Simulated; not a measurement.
# CH2F (doublet): PBE, r2SCAN, PBE0, B3LYP, wB97M-V, B2PLYP, RPA-PBE over vertical spin and charge gaps, cc-pVTZ, part 2 of 3

Gaussian basis; cc-pVTZ, all electrons in the functionals, frozen cores in the correlation of double hybrids and RPA.

### Step 16. B3LYP, charge 1, singlet

Contents of in.yaml:

```yaml
crystal:
  periodic: [false, false, false]
  atoms:
    - {symbol: C, position_ang: [0.000000, 0.000000, 0.735382]}
    - {symbol: F, position_ang: [0.000000, 0.000000, -0.593604]}
    - {symbol: H, position_ang: [0.000000, 0.967665, 1.212911]}
    - {symbol: H, position_ang: [0.000000, -0.967666, 1.212911]}
basis:
  gaussian: {orbitals: cc-pVTZ}
total_charge: 1
hamiltonian: {xc: {name: B3LYP}}
```

Command:

```bash
$ dft run in.yaml --threads 1 --pin off --events-out ev --progress --plain --max-ram 4096MiB --backend cpu
```

What it wrote, shortened:

```text
Functional definition: B3LYP
  name "B3LYP"
  cite "Stephens, Devlin, Chabalowski & Frisch, J. Phys. Chem. 98, 11623 (1994) doi:10.1021/j100096a001"
  cite "Becke, Phys. Rev. A 38, 3098 (1988) doi:10.1103/PhysRevA.38.3098"
  cite "Lee, Yang & Parr, Phys. Rev. B 37, 785 (1988) doi:10.1103/PhysRevB.37.785"
  cite "Vosko, Wilk & Nusair, Can. J. Phys. 58, 1200 (1980) doi:10.1139/p80-159"
[...]
430 factors; their error is unknown
[...]
mean field -3776.56121490 eV, -138.7860648026 hartree, gradient 2.3e-5 eV, S^2 0.000000; 0 other end points of the search recorded, 0 dependent functions left out
reference -3776.56134619 eV, -138.7860696273 hartree; 8, 8 occupied and 80, 80 virtual orbitals, 430 factors
Total energy: -3776.56134619 eV, -138.7860696273 hartree
```

Wall time 0.63 s (1 thread of AMD EPYC 7R13, shared host).

From charge 0, doublet: +9.312 eV.

### Step 17. B3LYP, charge 1, triplet

Edit in.yaml of step 16 so:

```diff
@@ -10,2 +10,3 @@
 total_charge: 1
+magnetization: {spin_polarized: true, initial_magnetization: 2}
 hamiltonian: {xc: {name: B3LYP}}
```

Command:

```bash
$ dft run in.yaml --threads 2 --pin off --events-out ev --progress --plain --max-ram 24576MiB --backend cuda --devices 0, --max-vram 18GiB
```

What it wrote, shortened:

```text
Functional definition: B3LYP
  name "B3LYP"
  cite "Stephens, Devlin, Chabalowski & Frisch, J. Phys. Chem. 98, 11623 (1994) doi:10.1021/j100096a001"
  cite "Becke, Phys. Rev. A 38, 3098 (1988) doi:10.1103/PhysRevA.38.3098"
  cite "Lee, Yang & Parr, Phys. Rev. B 37, 785 (1988) doi:10.1103/PhysRevB.37.785"
  cite "Vosko, Wilk & Nusair, Can. J. Phys. 58, 1200 (1980) doi:10.1139/p80-159"
[...]
430 factors; their error is unknown
[...]
mean field -3772.13890729 eV, -138.6235479954 hartree, gradient 3.5e-5 eV, S^2 2.004747; 0 other end points of the search recorded, 0 dependent functions left out
reference -3772.13904636 eV, -138.6235531060 hartree; 9, 7 occupied and 79, 81 virtual orbitals, 430 factors
Total energy: -3772.13904636 eV, -138.6235531060 hartree
```

It took 7 s on 1 × H100 (card shared with other runs) with 2 threads of AMD EPYC 7R13, shared host; peak host memory 0.75 GiB.

From the report: ⟨S²⟩ of the determinant 2.005 (pure triplet: 2.00).

From charge 0, doublet: +13.734 eV.

### Step 18. wB97M-V, charge 0, doublet

Edit in.yaml of step 17 so:

```diff
@@ -9,4 +9,4 @@
   gaussian: {orbitals: cc-pVTZ}
-total_charge: 1
-magnetization: {spin_polarized: true, initial_magnetization: 2}
-hamiltonian: {xc: {name: B3LYP}}
+magnetization: {spin_polarized: true, initial_magnetization: 1}
+hamiltonian: {xc: {name: wB97M-V}}
+output: {forces: true, orbitals: {seedname: orbitals}}
```

The command is unchanged.

What it wrote:

```text
Functional definition: wB97M-V
  name "wB97M-V"
  cite "Mardirossian & Head-Gordon, J. Chem. Phys. 144, 214110 (2016) doi:10.1063/1.4952647"
  cite "Becke, J. Chem. Phys. 107, 8554 (1997) doi:10.1063/1.475007"
  cite "Vydrov & Van Voorhis, J. Chem. Phys. 133, 244103 (2010) doi:10.1063/1.3521275"
  # Of w^i u^j: cxij and so on, Table III.
  parameter omega = 0.3/bohr
  parameter cx = 0.15
  parameter cx01 = 1.007
  parameter cx10 = 0.259
  parameter css00 = 0.443
  parameter css04 = -1.437
  parameter css10 = -4.535
  parameter css20 = -3.390
  parameter css43 = 4.278
  parameter cos00 = 1.000
  parameter cos10 = 1.358
  parameter cos20 = 2.924
  parameter cos21 = -8.812
  parameter cos60 = -1.390
  parameter cos61 = 9.142
  parameter b = 6.0
  parameter c = 0.01
  gx(w, u) = 1 - cx + cx01*u + cx10*w
  gss(w, u) = css00 + css04*u^4 + css10*w + css20*w^2 + css43*w^4*u^3
  gos(w, u) = cos00 + cos10*w + (cos20 + cos21*u)*w^2 + (cos60 + cos61*u)*w^6
  exchange = spin_sum(e_x_unif_sr(omega)*gx(b97_w, b97_u_x)) + cx*exact_x_sr(omega) + exact_x_lr(omega)
  correlation = spin_sum(e_c_pw_mod_same_spin*gss(b97_w, b97_u_same))
      + integral(e_c_pw_mod_opposite_spin*gos(b97_w_opposite, b97_u_opposite)) + vv10(b, c)
430 factors; their error is unknown
108 factors; integrals over basis functions are off by at most 1.5e-5 eV
mean field evaluation 1: about -3783.7351 eV, gradient 1.3e1 eV
mean field evaluation 2: about -3784.1366 eV, gradient 9.2e0 eV
mean field evaluation 4: about -3784.3483 eV, gradient 6.2e-1 eV
mean field evaluation 8: about -3784.3478 eV, gradient 1.4e-2 eV
mean field evaluation 16: about -3784.3478 eV, gradient 1.6e-5 eV
mean field -3784.34783597 eV, -139.0722178489 hartree, gradient 1.6e-5 eV, S^2 0.753161; 0 other end points of the search recorded, 0 dependent functions left out
the calculation of the forces begins
reference -3784.34786180 eV, -139.0722187982 hartree; 9, 8 occupied and 79, 80 virtual orbitals, 430 factors
Total energy: -3784.34786180 eV, -139.0722187982 hartree
Atom 0 at     0.000000     0.000000     0.735382 Å, force     0.000000    -0.000000     0.305881 eV/Å
Atom 1 at     0.000000     0.000000    -0.593604 Å, force    -0.000000    -0.000000    -0.199765 eV/Å
Atom 2 at     0.000000     0.967665     1.212911 Å, force    -0.000000    -0.122110    -0.053058 eV/Å
Atom 3 at     0.000000    -0.967666     1.212911 Å, force    -0.000000     0.122110    -0.053058 eV/Å
Dipole moment:    -0.000000    -0.000000     0.255058 e Å
```

Run time: 8.5 s. Hardware: 1 × H100 (card shared with other runs) with 2 threads of AMD EPYC 7R13, shared host; peak host memory 0.8 GiB.

From the report: ⟨S²⟩ of the determinant 0.753 (pure doublet: 0.75).

### Step 19. wB97M-V, charge 0, quartet

Edit in.yaml of step 18 so:

```diff
@@ -9,3 +9,3 @@
   gaussian: {orbitals: cc-pVTZ}
-magnetization: {spin_polarized: true, initial_magnetization: 1}
+magnetization: {spin_polarized: true, initial_magnetization: 3}
 hamiltonian: {xc: {name: wB97M-V}}
```

The command is unchanged.

What it wrote:

```text
Functional definition: wB97M-V
  name "wB97M-V"
  cite "Mardirossian & Head-Gordon, J. Chem. Phys. 144, 214110 (2016) doi:10.1063/1.4952647"
  cite "Becke, J. Chem. Phys. 107, 8554 (1997) doi:10.1063/1.475007"
  cite "Vydrov & Van Voorhis, J. Chem. Phys. 133, 244103 (2010) doi:10.1063/1.3521275"
  # Of w^i u^j: cxij and so on, Table III.
  parameter omega = 0.3/bohr
  parameter cx = 0.15
  parameter cx01 = 1.007
  parameter cx10 = 0.259
  parameter css00 = 0.443
  parameter css04 = -1.437
  parameter css10 = -4.535
  parameter css20 = -3.390
  parameter css43 = 4.278
  parameter cos00 = 1.000
  parameter cos10 = 1.358
  parameter cos20 = 2.924
  parameter cos21 = -8.812
  parameter cos60 = -1.390
  parameter cos61 = 9.142
  parameter b = 6.0
  parameter c = 0.01
  gx(w, u) = 1 - cx + cx01*u + cx10*w
  gss(w, u) = css00 + css04*u^4 + css10*w + css20*w^2 + css43*w^4*u^3
  gos(w, u) = cos00 + cos10*w + (cos20 + cos21*u)*w^2 + (cos60 + cos61*u)*w^6
  exchange = spin_sum(e_x_unif_sr(omega)*gx(b97_w, b97_u_x)) + cx*exact_x_sr(omega) + exact_x_lr(omega)
  correlation = spin_sum(e_c_pw_mod_same_spin*gss(b97_w, b97_u_same))
      + integral(e_c_pw_mod_opposite_spin*gos(b97_w_opposite, b97_u_opposite)) + vv10(b, c)
430 factors; their error is unknown
108 factors; integrals over basis functions are off by at most 1.5e-5 eV
mean field evaluation 1: about -3772.3803 eV, gradient 1.6e1 eV
mean field evaluation 2: about -3772.7913 eV, gradient 1.6e1 eV
mean field evaluation 4: about -3773.6254 eV, gradient 1.3e0 eV
mean field evaluation 8: about -3773.6521 eV, gradient 2.0e-1 eV
mean field evaluation 16: about -3773.8171 eV, gradient 4.3e-1 eV
mean field evaluation 32: about -3773.8198 eV, gradient 1.3e-5 eV
mean field -3773.81977005 eV, -138.6853185622 hartree, gradient 1.3e-5 eV, S^2 3.754001; 2 other end points of the search recorded, 0 dependent functions left out
the calculation of the forces begins
reference -3773.81979638 eV, -138.6853195299 hartree; 10, 7 occupied and 78, 81 virtual orbitals, 430 factors
Total energy: -3773.81979638 eV, -138.6853195299 hartree
Atom 0 at     0.000000     0.000000     0.735382 Å, force     0.000000     0.000000    -6.975602 eV/Å
Atom 1 at     0.000000     0.000000    -0.593604 Å, force    -0.000000     0.000000     0.881868 eV/Å
Atom 2 at     0.000000     0.967665     1.212911 Å, force    -0.000000     5.051978     3.046867 eV/Å
Atom 3 at     0.000000    -0.967666     1.212911 Å, force    -0.000000    -5.051978     3.046867 eV/Å
Dipole moment:     0.000000    -0.000000    -0.435133 e Å
```

Wall time 6 s (1 × H100 (card shared with other runs) with 2 threads of AMD EPYC 7R13, shared host); peak host memory 0.8 GiB.

From the report: ⟨S²⟩ of the determinant 3.754 (pure quartet: 3.75).

From charge 0, doublet: +10.528 eV.

### Step 20. wB97M-V, charge 1, singlet

Edit in.yaml of step 19 so:

```diff
@@ -9,3 +9,3 @@
   gaussian: {orbitals: cc-pVTZ}
-magnetization: {spin_polarized: true, initial_magnetization: 3}
+total_charge: 1
 hamiltonian: {xc: {name: wB97M-V}}
```

Command:

```bash
$ dft run in.yaml --threads 1 --pin off --events-out ev --progress --plain --max-ram 4096MiB --backend cpu
```

What it wrote, shortened:

```text
Functional definition: wB97M-V
  name "wB97M-V"
  cite "Mardirossian & Head-Gordon, J. Chem. Phys. 144, 214110 (2016) doi:10.1063/1.4952647"
  cite "Becke, J. Chem. Phys. 107, 8554 (1997) doi:10.1063/1.475007"
  cite "Vydrov & Van Voorhis, J. Chem. Phys. 133, 244103 (2010) doi:10.1063/1.3521275"
  # Of w^i u^j: cxij and so on, Table III.
[...]
  gx(w, u) = 1 - cx + cx01*u + cx10*w
[...]
Total energy: -3775.27614429 eV, -138.7388393287 hartree
Atom 0 at     0.000000     0.000000     0.735382 Å, force     0.000000    -0.000000    -5.143722 eV/Å
Atom 1 at     0.000000     0.000000    -0.593604 Å, force    -0.000000    -0.000000     5.018411 eV/Å
Atom 2 at     0.000000     0.967665     1.212911 Å, force     0.000000     0.456354     0.062656 eV/Å
Atom 3 at     0.000000    -0.967666     1.212911 Å, force     0.000000    -0.456354     0.062656 eV/Å
Dipole moment:     0.000000    -0.000000     0.763845 e Å
```

Run time: 1.9 s. Hardware: 1 thread of AMD EPYC 7R13, shared host.

From charge 0, doublet: +9.072 eV.

### Step 21. wB97M-V, charge 1, triplet

Edit in.yaml of step 20 so:

```diff
@@ -10,3 +10,4 @@
 total_charge: 1
+magnetization: {spin_polarized: true, initial_magnetization: 2}
 hamiltonian: {xc: {name: wB97M-V}}
-output: {forces: true, orbitals: {seedname: orbitals}}
+output: {orbitals: {seedname: orbitals}}
```

Command:

```bash
$ dft run in.yaml --threads 2 --pin off --events-out ev --progress --plain --max-ram 24576MiB --backend cuda --devices 0, --max-vram 18GiB
```

What it wrote, shortened:

```text
Functional definition: wB97M-V
  name "wB97M-V"
  cite "Mardirossian & Head-Gordon, J. Chem. Phys. 144, 214110 (2016) doi:10.1063/1.4952647"
  cite "Becke, J. Chem. Phys. 107, 8554 (1997) doi:10.1063/1.475007"
  cite "Vydrov & Van Voorhis, J. Chem. Phys. 133, 244103 (2010) doi:10.1063/1.3521275"
  # Of w^i u^j: cxij and so on, Table III.
[...]
  gx(w, u) = 1 - cx + cx01*u + cx10*w
[...]
      + integral(e_c_pw_mod_opposite_spin*gos(b97_w_opposite, b97_u_opposite)) + vv10(b, c)
430 factors; their error is unknown
108 factors; integrals over basis functions are off by at most 1.5e-5 eV
[...]
mean field -3770.61874366 eV, -138.5676830125 hartree, gradient 4.0e-5 eV, S^2 2.003959; 0 other end points of the search recorded, 0 dependent functions left out
reference -3770.61876621 eV, -138.5676838412 hartree; 9, 7 occupied and 79, 81 virtual orbitals, 430 factors
Total energy: -3770.61876621 eV, -138.5676838412 hartree
```

Run time: 8 s. Hardware: 1 × H100 (card shared with other runs) with 2 threads of AMD EPYC 7R13, shared host; peak host memory 0.8 GiB.

From the report: ⟨S²⟩ of the determinant 2.004 (pure triplet: 2.00).

From charge 0, doublet: +13.729 eV.

### Step 22. B2PLYP, charge 0, doublet

Edit in.yaml of step 21 so:

```diff
@@ -9,5 +9,4 @@
   gaussian: {orbitals: cc-pVTZ}
-total_charge: 1
-magnetization: {spin_polarized: true, initial_magnetization: 2}
-hamiltonian: {xc: {name: wB97M-V}}
-output: {orbitals: {seedname: orbitals}}
+magnetization: {spin_polarized: true, initial_magnetization: 1}
+hamiltonian: {xc: {name: B2PLYP}}
+correlation: {electrons: outside_noble_gas}
```

Same command.

What it wrote, shortened:

```text
Functional definition: B2PLYP
  name "B2PLYP"
  cite "Grimme, J. Chem. Phys. 124, 034108 (2006) doi:10.1063/1.2148954"
  cite "Becke, Phys. Rev. A 38, 3098 (1988) doi:10.1103/PhysRevA.38.3098"
  cite "Lee, Yang & Parr, Phys. Rev. B 37, 785 (1988) doi:10.1103/PhysRevB.37.785"
[...]
518 factors; integrals over basis functions are off by at most 1.0e-3 eV
[...]
mean field -3779.79932134 eV, -138.9050630191 hartree, gradient 4.7e-6 eV, S^2 0.756892; 0 other end points of the search recorded, 0 dependent functions left out
2 core orbitals not correlated: weight in the atoms' cores, before any rotation towards them, 1.000 or more for the frozen orbitals, at most 0.000 for the correlated occupied ones
reference -3779.79941256 eV, -138.9050663715 hartree; 7, 6 occupied and 79, 80 virtual orbitals, 518 factors
second order -12.91250692 eV of doubles, -0.00000000 eV of singles
Total energy: -3783.28578943 eV, -139.0331883582 hartree
```

It took 3.6 s on 1 × H100 (card shared with other runs) with 2 threads of AMD EPYC 7R13, shared host; peak host memory 0.76 GiB.

From the report: ⟨S²⟩ of the determinant 0.757 (pure doublet: 0.75).

### Step 23. B2PLYP, charge 0, quartet

Edit in.yaml of step 22 so:

```diff
@@ -9,3 +9,3 @@
   gaussian: {orbitals: cc-pVTZ}
-magnetization: {spin_polarized: true, initial_magnetization: 1}
+magnetization: {spin_polarized: true, initial_magnetization: 3}
 hamiltonian: {xc: {name: B2PLYP}}
```

Launched as before.

What it wrote:

```text
Functional definition: B2PLYP
  name "B2PLYP"
  cite "Grimme, J. Chem. Phys. 124, 034108 (2006) doi:10.1063/1.2148954"
  cite "Becke, Phys. Rev. A 38, 3098 (1988) doi:10.1103/PhysRevA.38.3098"
  cite "Lee, Yang & Parr, Phys. Rev. B 37, 785 (1988) doi:10.1103/PhysRevB.37.785"
  parameter a = 0.53
  parameter c = 0.27
  exchange = (1 - a)*b88_x + a*exact_x
  correlation = (1 - c)*lyp_c + c*(mp2_os + mp2_ss)
518 factors; integrals over basis functions are off by at most 1.0e-3 eV
mean field evaluation 1: about -3767.2763 eV, gradient 1.8e1 eV
mean field evaluation 2: about -3767.3680 eV, gradient 1.8e1 eV
mean field evaluation 4: about -3768.9572 eV, gradient 4.1e0 eV
mean field evaluation 8: about -3769.0623 eV, gradient 3.9e-1 eV
mean field evaluation 16: about -3769.1986 eV, gradient 9.7e-1 eV
mean field evaluation 32: about -3769.0667 eV, gradient 9.3e-1 eV
a density is far from that of the atoms, so the factors are made again for it
534 factors; integrals over basis functions are off by at most 1.1e-3 eV
mean field evaluation 64: about -3769.0103 eV, gradient 9.5e-1 eV
mean field -3769.23084273 eV, -138.5166785940 hartree, gradient 2.6e-6 eV, S^2 3.760460; 5 other end points of the search recorded, 0 dependent functions left out
2 core orbitals not correlated: weight in the atoms' cores, before any rotation towards them, 1.000 or more for the frozen orbitals, at most 0.000 for the correlated occupied ones
reference -3769.23094981 eV, -138.5166825292 hartree; 8, 5 occupied and 78, 81 virtual orbitals, 534 factors
second order -13.42324982 eV of doubles, -0.00000000 eV of singles
Total energy: -3772.85522727 eV, -138.6498722689 hartree
```

Run time: 22 s. Hardware: 1 × H100 (card shared with other runs) with 2 threads of AMD EPYC 7R13, shared host; peak host memory 0.75 GiB.

From the report: ⟨S²⟩ of the determinant 3.760 (pure quartet: 3.75).

From charge 0, doublet: +10.431 eV.

### Step 24. B2PLYP, charge 1, singlet

Edit in.yaml of step 23 so:

```diff
@@ -9,3 +9,3 @@
   gaussian: {orbitals: cc-pVTZ}
-magnetization: {spin_polarized: true, initial_magnetization: 3}
+total_charge: 1
 hamiltonian: {xc: {name: B2PLYP}}
```

Command:

```bash
$ dft run in.yaml --threads 1 --pin off --events-out ev --progress --plain --max-ram 4096MiB --backend cpu
```

What it wrote, shortened:

```text
Functional definition: B2PLYP
  name "B2PLYP"
  cite "Grimme, J. Chem. Phys. 124, 034108 (2006) doi:10.1063/1.2148954"
  cite "Becke, Phys. Rev. A 38, 3098 (1988) doi:10.1103/PhysRevA.38.3098"
  cite "Lee, Yang & Parr, Phys. Rev. B 37, 785 (1988) doi:10.1103/PhysRevB.37.785"
[...]
518 factors; integrals over basis functions are off by at most 1.0e-3 eV
[...]
mean field -3770.66890865 eV, -138.5695265419 hartree, gradient 5.9e-6 eV, S^2 0.000000; 0 other end points of the search recorded, 0 dependent functions left out
2 core orbitals not correlated: weight in the atoms' cores, before any rotation towards them, 1.000 or more for the frozen orbitals, at most 0.000 for the correlated occupied ones
reference -3770.66899082 eV, -138.5695295612 hartree; 6, 6 occupied and 80, 80 virtual orbitals, 518 factors
second order -12.91426178 eV of doubles, -0.00000000 eV of singles
Total energy: -3774.15584150 eV, -138.6976689602 hartree
```

It took 0.94 s on 1 thread of AMD EPYC 7R13, shared host.

From charge 0, doublet: +9.130 eV.

### Step 25. B2PLYP, charge 1, triplet

Edit in.yaml of step 24 so:

```diff
@@ -10,2 +10,3 @@
 total_charge: 1
+magnetization: {spin_polarized: true, initial_magnetization: 2}
 hamiltonian: {xc: {name: B2PLYP}}
```

Command:

```bash
$ dft run in.yaml --threads 2 --pin off --events-out ev --progress --plain --max-ram 24576MiB --backend cuda --devices 0, --max-vram 18GiB
```

What it wrote, shortened:

```text
Functional definition: B2PLYP
  name "B2PLYP"
  cite "Grimme, J. Chem. Phys. 124, 034108 (2006) doi:10.1063/1.2148954"
  cite "Becke, Phys. Rev. A 38, 3098 (1988) doi:10.1103/PhysRevA.38.3098"
  cite "Lee, Yang & Parr, Phys. Rev. B 37, 785 (1988) doi:10.1103/PhysRevB.37.785"
[...]
518 factors; integrals over basis functions are off by at most 1.0e-3 eV
[...]
mean field -3766.13415097 eV, -138.4028772706 hartree, gradient 7.0e-6 eV, S^2 2.010212; 1 other end points of the search recorded, 0 dependent functions left out
2 core orbitals not correlated: weight in the atoms' cores, before any rotation towards them, 1.000 or more for the frozen orbitals, at most 0.000 for the correlated occupied ones
reference -3766.13423913 eV, -138.4028805105 hartree; 7, 5 occupied and 79, 81 virtual orbitals, 518 factors
second order -12.28827457 eV of doubles, -0.00000000 eV of singles
Total energy: -3769.45207326 eV, -138.5248086660 hartree
```

Wall time 8 s (1 × H100 (card shared with other runs) with 2 threads of AMD EPYC 7R13, shared host); peak host memory 0.75 GiB.

From the report: ⟨S²⟩ of the determinant 2.010 (pure triplet: 2.00).

From charge 0, doublet: +13.834 eV.

### Step 26. RPA-PBE, charge 0, doublet

Edit in.yaml of step 25 so:

```diff
@@ -9,5 +9,4 @@
   gaussian: {orbitals: cc-pVTZ}
-total_charge: 1
-magnetization: {spin_polarized: true, initial_magnetization: 2}
-hamiltonian: {xc: {name: B2PLYP}}
-correlation: {electrons: outside_noble_gas}
+magnetization: {spin_polarized: true, initial_magnetization: 1}
+hamiltonian: {xc: {name: PBE}}
+correlation: {method: rpa, electrons: outside_noble_gas}
```

Launched as before.

What it wrote, shortened:

```text
Functional definition: PBE
  name "PBE"
  cite "Perdew, Burke & Ernzerhof, Phys. Rev. Lett. 77, 3865 (1996) doi:10.1103/PhysRevLett.77.3865"
  parent pbe
[...]
518 factors; integrals over basis functions are off by at most 1.0e-3 eV
[...]
mean field -3781.66179894 eV, -138.9735078086 hartree, gradient 9.5e-6 eV, S^2 0.753470; 0 other end points of the search recorded, 0 dependent functions left out
2 core orbitals not correlated: weight in the atoms' cores, before any rotation towards them, 1.000 or more for the frozen orbitals, at most 0.000 for the correlated occupied ones
reference -3767.04802157 eV, -138.4364613958 hartree; 7, 6 occupied and 79, 80 virtual orbitals, 518 factors
Total energy: -3784.54982313 eV, -139.0796407402 hartree
```

Wall time 7 s (1 × H100 (card shared with other runs) with 2 threads of AMD EPYC 7R13, shared host); peak host memory 0.84 GiB.

From the report: ⟨S²⟩ of the determinant 0.753 (pure doublet: 0.75).

### Step 27. RPA-PBE, charge 0, quartet

Edit in.yaml of step 26 so:

```diff
@@ -9,3 +9,3 @@
   gaussian: {orbitals: cc-pVTZ}
-magnetization: {spin_polarized: true, initial_magnetization: 1}
+magnetization: {spin_polarized: true, initial_magnetization: 3}
 hamiltonian: {xc: {name: PBE}}
```

Launched as before.

What it wrote, shortened:

```text
Functional definition: PBE
  name "PBE"
  cite "Perdew, Burke & Ernzerhof, Phys. Rev. Lett. 77, 3865 (1996) doi:10.1103/PhysRevLett.77.3865"
  parent pbe
[...]
518 factors; integrals over basis functions are off by at most 1.0e-3 eV
[...]
a density is far from that of the atoms, so the factors are made again for it
532 factors; integrals over basis functions are off by at most 1.1e-3 eV
[...]
mean field -3771.90534207 eV, -138.6149646319 hartree, gradient 2.9e-6 eV, S^2 3.752815; 6 other end points of the search recorded, 0 dependent functions left out
2 core orbitals not correlated: weight in the atoms' cores, before any rotation towards them, 1.000 or more for the frozen orbitals, at most 0.000 for the correlated occupied ones
reference -3756.02644830 eV, -138.0314260489 hartree; 8, 5 occupied and 78, 81 virtual orbitals, 532 factors
Total energy: -3774.36187619 eV, -138.7052405956 hartree
```

It took 11 s on 1 × H100 (card shared with other runs) with 2 threads of AMD EPYC 7R13, shared host; peak host memory 0.85 GiB.

From the report: ⟨S²⟩ of the determinant 3.753 (pure quartet: 3.75).

From charge 0, doublet: +10.188 eV.

(Part 2 of 3 ends here.)
